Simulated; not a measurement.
# SiNH (triplet): wave-function methods side by side at distance Si1–N2 = 3.083 Å, 6-31G

How much of the correlation energy of SiNH (triplet) does each wave-function method recover here?

Computed with an electronic-structure code, Gaussian basis. Level: 6-31G, core rule «outside noble gas», up to 6 orbitals frozen.

To be run: UHF; CCSD(T) on ROHF; CCSD(T) on UHF; BCCD(T) on ROHF; CISD; CCSDT(Q) on ROHF; CCSDT(Q) on UHF; CCSDTQ on ROHF; CCSDTQ on UHF; CASSCF and MRCISD+Q, 4 electrons in 4 orbitals; CASSCF and NEVPT2, 4 electrons in 4 orbitals; CASSCF and MRCISD+Q, 10 electrons in 9 orbitals; CASSCF and NEVPT2, 10 electrons in 9 orbitals; Full CI.

3 further runs of the same task are left out: 2 for a known fault of the program, 1 that didn't finish.

### Step 1. What is computed

The geometry derives from a PBE0/def2-TZVP stationary point (not a proven minimum). One bond is set to the value named and the two fragments are kept rigid.

3 atoms, charge 0, spin multiplicity 3.

Atoms are counted from 1 here; the program's logs count them from 0.

Bond lengths: Si1–H3 1.520 Å.

Coordinates:

```xyz
3

Si    0.00000   -0.15280    0.97803
N     0.00000    0.22052   -2.08228
H     0.00000    1.19321    1.68402
```

In the tables R marks a restricted open-shell determinant and U an unrestricted one; 'pair' is the active space of 4 electrons in 4 orbitals; 'valence' is the active space of 10 electrons in 9 orbitals; energies count from the table's Hartree-Fock row.

### Step 2. UHF

The input, in.yaml:

```yaml
crystal:
  periodic: [false, false, false]
  atoms:
    - {symbol: Si, position_ang: [0.000000, -0.152797, 0.978032]}
    - {symbol: N, position_ang: [0.000000, 0.220516, -2.082283]}
    - {symbol: H, position_ang: [0.000000, 1.193213, 1.684020]}
basis:
  gaussian: {orbitals: 6-31G}
magnetization: {spin_polarized: true, initial_magnetization: 2}
hamiltonian: {xc: hf}
output: {orbitals: {seedname: orbitals}}
```

Started as:

```console
> dft run in.yaml --threads 1 --pin off --events-out ev --progress --plain --max-ram 4096MiB --backend cpu
```

The program printed:

```text
Functional definition: HF
  name "HF"
  cite "Fock, Z. Phys. 61, 126 (1930) doi:10.1007/BF01340294"
  parent pbe
  exchange = exact_x
  correlation = 0
304 factors; integrals over basis functions are off by at most 2.1e-4 eV
mean field evaluation 1: about -9349.4395 eV, gradient 1.4e1 eV
mean field evaluation 2: about -9349.4581 eV, gradient 1.4e1 eV
mean field evaluation 4: about -9352.8199 eV, gradient 5.5e0 eV
mean field evaluation 8: about -9354.5519 eV, gradient 1.6e-1 eV
mean field evaluation 16: about -9354.5674 eV, gradient 1.6e-1 eV
mean field evaluation 32: about -9354.6052 eV, gradient 2.0e-5 eV
mean field evaluation 64: about -9354.5851 eV, gradient 4.2e-2 eV
mean field evaluation 96: about -9346.9578 eV, gradient 9.7e0 eV
mean field evaluation 128: about -9350.6366 eV, gradient 9.9e0 eV
mean field evaluation 160: about -9352.3867 eV, gradient 1.8e0 eV
mean field evaluation 192: about -9352.6301 eV, gradient 3.2e-1 eV
mean field evaluation 224: about -9343.7678 eV, gradient 1.7e1 eV
mean field evaluation 256: about -9350.0339 eV, gradient 6.5e0 eV
mean field evaluation 288: about -9343.7096 eV, gradient 9.9e0 eV
mean field -9354.60524165 eV, -343.7754018515 hartree, gradient 3.0e-6 eV, S^2 3.044029; 5 other end points of the search recorded, 0 dependent functions left out
reference -9354.60524165 eV, -343.7754018515 hartree; 12, 10 occupied and 12, 14 virtual orbitals, 304 factors
Total energy: -9354.60524165 eV, -343.7754018515 hartree
```

It took 0.64 s on 1 thread of AMD EPYC 7R13, shared host.

From the report: ⟨S²⟩ of the determinant 3.044 (pure triplet: 2.00). The determinant is far from a pure spin state, so its energy mixes those of several spin states (harmless only where they are near-degenerate, as at dissociation).

### Step 3. CCSD(T) on ROHF

Edit in.yaml of step 2 so:

```diff
@@ -8,4 +8,4 @@
   gaussian: {orbitals: 6-31G}
-magnetization: {spin_polarized: true, initial_magnetization: 2}
-hamiltonian: {xc: hf}
-output: {orbitals: {seedname: orbitals}}
+magnetization: {spin_polarized: false, initial_magnetization: 2}
+correlation: {method: ccsd_t, electrons: outside_noble_gas}
+output: {forces: true}
```

The command is unchanged.

The program printed, shortened:

```text
Functional definition: HF
  name "HF"
  cite "Fock, Z. Phys. 61, 126 (1930) doi:10.1007/BF01340294"
  parent pbe
[...]
304 factors; integrals over basis functions are off by at most 2.1e-4 eV
[...]
mean field -9351.64216316 eV, -343.6665107253 hartree, gradient 2.8e-6 eV, S^2 2.000000; 25 other end points of the search recorded, 0 dependent functions left out
[...]
determinant -9351.64216316 eV, -343.6665107253 hartree, with singles and doubles -9356.34757404 eV, -343.8394313857 hartree
determinant -9350.94887236 eV, -343.6410327585 hartree, with singles and doubles -9354.03917048 eV, -343.7545991197 hartree
determinant -9350.92713900 eV, -343.6402340720 hartree, with singles and doubles -9354.00809022 eV, -343.7534569413 hartree
determinant -9350.85219064 eV, -343.6374797709 hartree, with singles and doubles -9353.82341993 eV, -343.7466704331 hartree
[...]
6 core orbitals not correlated: weight in the atoms' cores, before any rotation towards them, 1.000 or more for the frozen orbitals, at most 0.000 for the correlated occupied ones
reference -9351.64216316 eV, -343.6665107253 hartree; 6, 4 occupied and 12, 14 virtual orbitals, 304 factors
second order -3.33060842 eV of doubles, -0.07147493 eV of singles
cycle   1  -3.75826694 eV  change   -8.0e-1 eV  update   1.3e-1
[...]
cycle  30  -5.14057097 eV  change    1.0e-6 eV  update   2.9e-7
perturbative correction -0.11342969 eV, -0.0041684642 hartree
WARN: these amplitudes may be one of several solutions (largest doubles amplitude 0.31, level shift 2.70 eV)
[...]
Total energy: -9356.89616382 eV, -343.8595916884 hartree
Atom 0 at     0.000000    -0.152797     0.978032 Å, force     0.000000    -0.964672    -0.656957 eV/Å
Atom 1 at     0.000000     0.220516    -2.082283 Å, force     0.000000     0.031485     0.330842 eV/Å
Atom 2 at     0.000000     1.193213     1.684020 Å, force    -0.000000     0.933186     0.326115 eV/Å
Dipole moment:    -0.000000     0.081093     0.167671 e Å
```

It took 4.7 s on 1 thread of AMD EPYC 7R13, shared host.

From the report: correlation -5.2540 eV; T1 0.150; largest double amplitude 0.31. The report flags that the cluster equations may have other roots.

### Step 4. CCSD(T) on UHF

Edit in.yaml of step 3 so:

```diff
@@ -8,3 +8,3 @@
   gaussian: {orbitals: 6-31G}
-magnetization: {spin_polarized: false, initial_magnetization: 2}
+magnetization: {spin_polarized: true, initial_magnetization: 2}
 correlation: {method: ccsd_t, electrons: outside_noble_gas}
```

Launched as before.

The program printed, shortened:

```text
Functional definition: HF
  name "HF"
  cite "Fock, Z. Phys. 61, 126 (1930) doi:10.1007/BF01340294"
  parent pbe
[...]
304 factors; integrals over basis functions are off by at most 2.1e-4 eV
[...]
mean field -9354.60524165 eV, -343.7754018515 hartree, gradient 3.7e-6 eV, S^2 3.044030; 21 other end points of the search recorded, 0 dependent functions left out
determinant -9354.60524165 eV, -343.7754018515 hartree, with singles and doubles -9356.78431233 eV, -343.8554812218 hartree
determinant -9354.56538311 eV, -343.7739370770 hartree, with singles and doubles -9356.81857411 eV, -343.8567403190 hartree
determinant -9352.69688539 eV, -343.7052710525 hartree, with singles and doubles -9355.86518940 eV, -343.8217040772 hartree
determinant -9352.64886786 eV, -343.7035064409 hartree, with singles and doubles -9355.59429565 eV, -343.8117489155 hartree
[...]
6 core orbitals not correlated: weight in the atoms' cores, before any rotation towards them, 1.000 or more for the frozen orbitals, at most 0.000 for the correlated occupied ones
reference -9354.56538311 eV, -343.7739370770 hartree; 6, 4 occupied and 12, 14 virtual orbitals, 304 factors
second order -1.59922305 eV of doubles, -0.00000000 eV of singles
cycle   1  -2.28160561 eV  change   -1.6e-6 eV  update   3.9e-6
[...]
cycle   4  -2.28160549 eV  change    2.1e-6 eV  update   1.1e-6
perturbative correction -0.03544807 eV, -0.0013026927 hartree
[...]
Total energy: -9356.88243667 eV, -343.8590872249 hartree
Atom 0 at     0.000000    -0.152797     0.978032 Å, force     0.000000    -0.954632    -0.617021 eV/Å
Atom 1 at     0.000000     0.220516    -2.082283 Å, force     0.000000     0.032852     0.288155 eV/Å
Atom 2 at     0.000000     1.193213     1.684020 Å, force    -0.000000     0.921781     0.328866 eV/Å
Dipole moment:     0.000000     0.081441     0.156491 e Å
```

Run time: 2.7 s. Hardware: 1 thread of AMD EPYC 7R13, shared host.

From the report: ⟨S²⟩ of the determinant 2.946 (pure triplet: 2.00); correlation -2.3171 eV; T1 0.027; largest double amplitude 0.13. The determinant is far from a pure spin state, so its energy mixes those of several spin states (harmless only where they are near-degenerate, as at dissociation).

### Step 5. BCCD(T) on ROHF

Edit in.yaml of step 4 so:

```diff
@@ -8,4 +8,3 @@
   gaussian: {orbitals: 6-31G}
-magnetization: {spin_polarized: true, initial_magnetization: 2}
-correlation: {method: ccsd_t, electrons: outside_noble_gas}
-output: {forces: true}
+magnetization: {spin_polarized: false, initial_magnetization: 2}
+correlation: {method: bccd_t, electrons: outside_noble_gas}
```

Same command.

The program printed, shortened:

```text
Functional definition: HF
  name "HF"
  cite "Fock, Z. Phys. 61, 126 (1930) doi:10.1007/BF01340294"
  parent pbe
[...]
304 factors; integrals over basis functions are off by at most 2.1e-4 eV
[...]
mean field -9351.64216316 eV, -343.6665107253 hartree, gradient 2.8e-6 eV, S^2 2.000000; 25 other end points of the search recorded, 0 dependent functions left out
[...]
determinant -9351.64216316 eV, -343.6665107253 hartree, with singles and doubles -9356.34757404 eV, -343.8394313857 hartree
determinant -9350.94887236 eV, -343.6410327585 hartree, with singles and doubles -9354.03917048 eV, -343.7545991197 hartree
determinant -9350.92713900 eV, -343.6402340720 hartree, with singles and doubles -9354.00809022 eV, -343.7534569413 hartree
determinant -9350.85219064 eV, -343.6374797709 hartree, with singles and doubles -9353.82341993 eV, -343.7466704331 hartree
[...]
determinant -9350.33491310 eV, -343.6184701716 hartree, with singles and doubles -9353.26148543 eV, -343.7260197214 hartree
determinant -9351.64216316 eV, -343.6665107253 hartree, with singles and doubles -9356.78273651 eV, -343.8554233117 hartree
unrestricted determinant -9354.60524165 eV, -343.7754018515 hartree, S^2 3.0440
6 core orbitals not correlated: weight in the atoms' cores, before any rotation towards them, 1.000 or more for the frozen orbitals, at most 0.000 for the correlated occupied ones
reference -9351.64216316 eV, -343.6665107253 hartree; 6, 4 occupied and 12, 14 virtual orbitals, 304 factors
second order -3.33060842 eV of doubles, -0.07147493 eV of singles
cycle   1  -5.20537949 eV  change   -6.5e-2 eV  update   8.3e-2
[...]
cycle  24  -5.19824782 eV  change    1.1e-6 eV  update   2.5e-6
perturbative correction -0.04073867 eV, -0.0014971184 hartree
WARN: these amplitudes may be one of several solutions (largest doubles amplitude 0.11, level shift 2.70 eV)
Total energy: -9356.88114965 eV, -343.8590399277 hartree
```

Run time: 4.9 s. Hardware: 1 thread of AMD EPYC 7R13, shared host.

From the report: correlation -5.2390 eV; largest double amplitude 0.11. The report flags that the cluster equations may have other roots.

### Step 6. CISD

Edit in.yaml of step 5 so:

```diff
@@ -9,2 +9,2 @@
 magnetization: {spin_polarized: false, initial_magnetization: 2}
-correlation: {method: bccd_t, electrons: outside_noble_gas}
+correlation: {active_space: {ras: {orbitals: [4, 2, 12], electrons: 10, max_holes: 2, max_particles: 2}, fixed_orbitals: true}}
```

Launched as before.

The program printed, shortened:

```text
Functional definition: HF
  name "HF"
  cite "Fock, Z. Phys. 61, 126 (1930) doi:10.1007/BF01340294"
  parent pbe
[...]
304 factors; integrals over basis functions are off by at most 2.1e-4 eV
[...]
mean field -9351.64216316 eV, -343.6665107253 hartree, gradient 2.8e-6 eV, S^2 2.000000; 18 other end points of the search recorded, 0 dependent functions left out
reference -9351.64216316 eV, -343.6665107253 hartree; 12, 10 occupied and 12, 14 virtual orbitals, 304 factors
state -9356.07329244 eV, -343.8293517228 hartree
Total energy: -9356.07329244 eV, -343.8293517228 hartree
```

It took 1.3 s on 1 thread of AMD EPYC 7R13, shared host.

From the report: 11,080 determinants.

### Step 7. CCSDT(Q) on ROHF

Edit in.yaml of step 6 so:

```diff
@@ -9,2 +9,2 @@
 magnetization: {spin_polarized: false, initial_magnetization: 2}
-correlation: {active_space: {ras: {orbitals: [4, 2, 12], electrons: 10, max_holes: 2, max_particles: 2}, fixed_orbitals: true}}
+correlation: {method: ccsdt_q, electrons: outside_noble_gas}
```

Same command.

The program printed, shortened:

```text
Functional definition: HF
  name "HF"
  cite "Fock, Z. Phys. 61, 126 (1930) doi:10.1007/BF01340294"
  parent pbe
[...]
504 factors; integrals over basis functions are off by at most 5.0e-8 eV
[...]
mean field -9351.64221636 eV, -343.6665126805 hartree, gradient 2.8e-6 eV, S^2 2.000000; 25 other end points of the search recorded, 0 dependent functions left out
[...]
determinant -9351.64221636 eV, -343.6665126805 hartree, with singles and doubles -9356.34762516 eV, -343.8394332645 hartree
determinant -9350.94897477 eV, -343.6410365218 hartree, with singles and doubles -9354.03927784 eV, -343.7546030652 hartree
determinant -9350.92723852 eV, -343.6402377293 hartree, with singles and doubles -9354.00819368 eV, -343.7534607434 hartree
determinant -9350.85229249 eV, -343.6374835135 hartree, with singles and doubles -9353.82352255 eV, -343.7466742044 hartree
[...]
determinant -9350.33502703 eV, -343.6184743586 hartree, with singles and doubles -9353.26160015 eV, -343.7260239370 hartree
determinant -9351.64221636 eV, -343.6665126805 hartree, with singles and doubles -9356.78279645 eV, -343.8554255142 hartree
[...]
unrestricted determinant -9354.60530613 eV, -343.7754042212 hartree, S^2 3.0440
6 core orbitals not correlated: weight in the atoms' cores, before any rotation towards them, 1.000 or more for the frozen orbitals, at most 0.000 for the correlated occupied ones
reference -9351.64221636 eV, -343.6665126805 hartree; 6, 4 occupied and 12, 14 virtual orbitals, 504 factors
second order -3.33065350 eV of doubles, -0.07147284 eV of singles
cycle   1  -3.75827776 eV  change   -8.0e-1 eV  update   1.4e-1
[...]
cycle  40  -5.28095396 eV  change   -2.3e-7 eV  update   3.8e-7
perturbative correction -0.01238957 eV, -0.0004553083 hartree
WARN: these amplitudes may be one of several solutions (largest doubles amplitude 0.44, level shift 2.70 eV)
Total energy: -9356.93555989 eV, -343.8610394671 hartree
```

Wall time 15 s (1 thread of AMD EPYC 7R13, shared host).

From the report: correlation -5.2933 eV; T1 0.109; largest double amplitude 0.44. The report flags that the cluster equations may have other roots.

### Step 8. CCSDT(Q) on UHF

Edit in.yaml of step 7 so:

```diff
@@ -8,3 +8,3 @@
   gaussian: {orbitals: 6-31G}
-magnetization: {spin_polarized: false, initial_magnetization: 2}
+magnetization: {spin_polarized: true, initial_magnetization: 2}
 correlation: {method: ccsdt_q, electrons: outside_noble_gas}
```

Launched as before.

The program printed, shortened:

```text
Functional definition: HF
  name "HF"
  cite "Fock, Z. Phys. 61, 126 (1930) doi:10.1007/BF01340294"
  parent pbe
[...]
504 factors; integrals over basis functions are off by at most 5.0e-8 eV
[...]
mean field -9354.60530613 eV, -343.7754042212 hartree, gradient 3.2e-6 eV, S^2 3.044021; 21 other end points of the search recorded, 0 dependent functions left out
determinant -9354.60530613 eV, -343.7754042212 hartree, with singles and doubles -9356.78437560 eV, -343.8554835471 hartree
determinant -9354.56544952 eV, -343.7739395178 hartree, with singles and doubles -9356.81863329 eV, -343.8567424938 hartree
determinant -9352.69698514 eV, -343.7052747182 hartree, with singles and doubles -9355.86530830 eV, -343.8217084469 hartree
determinant -9352.64897697 eV, -343.7035104503 hartree, with singles and doubles -9355.59441694 eV, -343.8117533730 hartree
[...]
determinant -9351.33622722 eV, -343.6552677870 hartree, with singles and doubles -9353.47258792 eV, -343.7337775946 hartree
determinant -9354.60530613 eV, -343.7754042212 hartree, with singles and doubles -9356.78540777 eV, -343.8555214787 hartree
determinant -9354.56544952 eV, -343.7739395178 hartree, with singles and doubles -9356.84704037 eV, -343.8577864348 hartree
6 core orbitals not correlated: weight in the atoms' cores, before any rotation towards them, 1.000 or more for the frozen orbitals, at most 0.000 for the correlated occupied ones
reference -9354.56544952 eV, -343.7739395178 hartree; 6, 4 occupied and 12, 14 virtual orbitals, 504 factors
second order -1.59924145 eV of doubles, -0.00000000 eV of singles
cycle   1  -1.99909916 eV  change   -4.0e-1 eV  update   6.1e-2
[...]
cycle   9  -2.36324099 eV  change   -3.5e-7 eV  update   1.5e-7
perturbative correction -0.00469318 eV, -0.0001724712 hartree
Total energy: -9356.93338369 eV, -343.8609594934 hartree
```

Run time: 11 s. Hardware: 1 thread of AMD EPYC 7R13, shared host.

From the report: ⟨S²⟩ of the determinant 2.946 (pure triplet: 2.00); correlation -2.3679 eV; T1 0.043; largest double amplitude 0.28. The determinant is far from a pure spin state, so its energy mixes those of several spin states (harmless only where they are near-degenerate, as at dissociation).

### Step 9. CCSDTQ on ROHF

Edit in.yaml of step 8 so:

```diff
@@ -8,3 +8,3 @@
   gaussian: {orbitals: 6-31G}
-magnetization: {spin_polarized: true, initial_magnetization: 2}
-correlation: {method: ccsdt_q, electrons: outside_noble_gas}
+magnetization: {spin_polarized: false, initial_magnetization: 2}
+correlation: {method: ccsdtq, electrons: outside_noble_gas}
```

Started as:

```console
> dft run in.yaml --threads 2 --pin off --events-out ev --progress --plain --max-ram 24576MiB --backend cuda --devices 0, --max-vram 18GiB
```

The program printed, shortened:

```text
Functional definition: HF
  name "HF"
  cite "Fock, Z. Phys. 61, 126 (1930) doi:10.1007/BF01340294"
  parent pbe
[...]
504 factors; integrals over basis functions are off by at most 5.0e-8 eV
[...]
mean field -9351.64221636 eV, -343.6665126805 hartree, gradient 2.8e-6 eV, S^2 2.000000; 25 other end points of the search recorded, 0 dependent functions left out
[...]
determinant -9351.64221636 eV, -343.6665126805 hartree, with singles and doubles -9356.34763366 eV, -343.8394335766 hartree
determinant -9350.94897477 eV, -343.6410365218 hartree, with singles and doubles -9354.03927892 eV, -343.7546031047 hartree
determinant -9350.92723852 eV, -343.6402377293 hartree, with singles and doubles -9354.00819516 eV, -343.7534607975 hartree
determinant -9350.85229249 eV, -343.6374835135 hartree, with singles and doubles -9353.82352458 eV, -343.7466742789 hartree
[...]
determinant -9350.39027211 eV, -343.6205045779 hartree, with singles and doubles -9353.28240949 eV, -343.7267886662 hartree
determinant -9350.33502703 eV, -343.6184743586 hartree, with singles and doubles -9353.26160158 eV, -343.7260239898 hartree
determinant -9351.64221636 eV, -343.6665126805 hartree, with singles and doubles -9356.78280096 eV, -343.8554256802 hartree
unrestricted determinant -9354.60530613 eV, -343.7754042212 hartree, S^2 3.0440
6 core orbitals not correlated: weight in the atoms' cores, before any rotation towards them, 1.000 or more for the frozen orbitals, at most 0.000 for the correlated occupied ones
reference -9351.64221636 eV, -343.6665126805 hartree; 6, 4 occupied and 12, 14 virtual orbitals, 504 factors
second order -3.33065350 eV of doubles, -0.07147284 eV of singles
cycle   1  -3.75827776 eV  change   -8.0e-1 eV  update   1.4e-1
[...]
cycle  44  -5.29030178 eV  change    8.8e-8 eV  update   4.3e-7
WARN: these amplitudes may be one of several solutions (largest doubles amplitude 0.44, level shift 2.70 eV)
Total energy: -9356.93251814 eV, -343.8609276848 hartree
```

Wall time 53 s (1 × H100 (card shared with other runs) with 2 threads of AMD EPYC 7R13, shared host); peak host memory 0.9 GiB.

From the report: correlation -5.2903 eV; T1 0.108; largest double amplitude 0.44. The report flags that the cluster equations may have other roots.

### Step 10. CCSDTQ on UHF

Edit in.yaml of step 9 so:

```diff
@@ -8,3 +8,3 @@
   gaussian: {orbitals: 6-31G}
-magnetization: {spin_polarized: false, initial_magnetization: 2}
+magnetization: {spin_polarized: true, initial_magnetization: 2}
 correlation: {method: ccsdtq, electrons: outside_noble_gas}
```

Same command.

The program printed, shortened:

```text
Functional definition: HF
  name "HF"
  cite "Fock, Z. Phys. 61, 126 (1930) doi:10.1007/BF01340294"
  parent pbe
[...]
504 factors; integrals over basis functions are off by at most 5.0e-8 eV
[...]
mean field -9354.60530613 eV, -343.7754042212 hartree, gradient 3.2e-6 eV, S^2 3.044021; 21 other end points of the search recorded, 0 dependent functions left out
determinant -9354.60530613 eV, -343.7754042212 hartree, with singles and doubles -9356.78437549 eV, -343.8554835430 hartree
determinant -9354.56544952 eV, -343.7739395178 hartree, with singles and doubles -9356.81863391 eV, -343.8567425167 hartree
determinant -9352.69698514 eV, -343.7052747182 hartree, with singles and doubles -9355.86530251 eV, -343.8217082340 hartree
determinant -9352.64897697 eV, -343.7035104503 hartree, with singles and doubles -9355.59441972 eV, -343.8117534750 hartree
[...]
determinant -9352.14217909 eV, -343.6848859719 hartree, with singles and doubles -9354.43083520 eV, -343.7689925327 hartree
determinant -9351.33622722 eV, -343.6552677870 hartree, with singles and doubles -9353.47258873 eV, -343.7337776244 hartree
determinant -9354.60530613 eV, -343.7754042212 hartree, with singles and doubles -9356.78540770 eV, -343.8555214761 hartree
determinant -9354.56544952 eV, -343.7739395178 hartree, with singles and doubles -9356.84704022 eV, -343.8577864295 hartree
6 core orbitals not correlated: weight in the atoms' cores, before any rotation towards them, 1.000 or more for the frozen orbitals, at most 0.000 for the correlated occupied ones
reference -9354.56544952 eV, -343.7739395178 hartree; 6, 4 occupied and 12, 14 virtual orbitals, 504 factors
second order -1.59924145 eV of doubles, -0.00000000 eV of singles
cycle   1  -1.99909976 eV  change   -4.0e-1 eV  update   6.1e-2
[...]
cycle  10  -2.36867574 eV  change    3.6e-7 eV  update   1.1e-6
Total energy: -9356.93412526 eV, -343.8609867457 hartree
```

Wall time 53 s (1 × H100 (card shared with other runs) with 2 threads of AMD EPYC 7R13, shared host); peak host memory 0.85 GiB.

From the report: ⟨S²⟩ of the determinant 2.946 (pure triplet: 2.00); correlation -2.3687 eV; T1 0.045; largest double amplitude 0.29. The determinant is far from a pure spin state, so its energy mixes those of several spin states (harmless only where they are near-degenerate, as at dissociation).

(Part 1 of 2 ends here.)
